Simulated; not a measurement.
## Cr: computed property card

Cr:
```xyz
2
Lattice="2.8657 0.0000 0.0000 0.0000 2.8657 0.0000 0.0000 0.0000 2.8657" Properties=species:S:1:pos:R:3 pbc="T T T"
Cr     0.0000     0.0000     0.0000
Cr     1.4329     1.4329     1.4329
```
Starting moments (μB, in the order of the atoms Cr Cr): 1.1 -1.1.

Space group Im-3m (No. 229), bcc (W type); conventional cell a = b = c = 2.8657 Å, α = β = γ = 90.00°.

Method: PBE (plane waves, PAW). The cell and atoms are relaxed at this level. Other levels are named where they apply.

Cell and energy:

```yaml
volume_per_atom: 11.77 Å³
density: 7.34 g/cm³
```

Electronic structure:

```yaml
electronic_character: metallic (no gap)
Density of states at the Fermi level: 0.31 states/eV per atom (mean over ±0.08 eV)
```

Magnetism:

```yaml
magnetic_order: antiferromagnetic
net_moment: 0.00 μB per atom
```

Mechanics:

```yaml
Bulk modulus (Birch–Murnaghan fit): 181 GPa
Pressure derivative B′: 6.3
mechanical_stability: stable (all eigenvalues of C positive)
hill_bulk_and_shear_moduli: 179 and 124 GPa
Young's modulus: 303 GPa
Poisson's ratio: 0.22
debye_temperature_from_the_elastic_constants: 596 K
```

Measured values beside these (the calculation is for a static lattice, so differences also hold thermal and zero-point effects unless the basis says static lattice):

| quantity | measured | PBE | basis and source |
|---|---|---|---|
| a (Å) | 2.877 | 2.866 | static lattice; 0 K; corrected for temperature and zero-point phonon effects; as given in H. Levämäki, M. P. J. Punkkinen, K. Kokko et al., Physical Review B (2014), arXiv:1402.3671 |
| B₀ (GPa) | 194 | 181 | static lattice; 0 K; corrected for temperature and zero-point phonon effects; sources disagree; as given in H. Levämäki, M. P. J. Punkkinen, K. Kokko et al., Physical Review B (2014), arXiv:1402.3671 |

Symmetry was held in the PBE relaxation, as lowered by the spin order. Magnetic state: antiferromagnetic, chosen from 3 collinear starts compared on coarse meshes (ties went to the first, and starts can fall back to one state), not a proven ground state. Textbook magnetic order: a spin-density-wave antiferromagnet. As this level gives no gap, shear constants depend on the k-mesh and smearing (Fermi–Dirac, 0.1 eV here). Point labels and valley counts follow the cell and symmetry of the run, lower than the named group.

Potentials: the later of the program's two PAW sets.
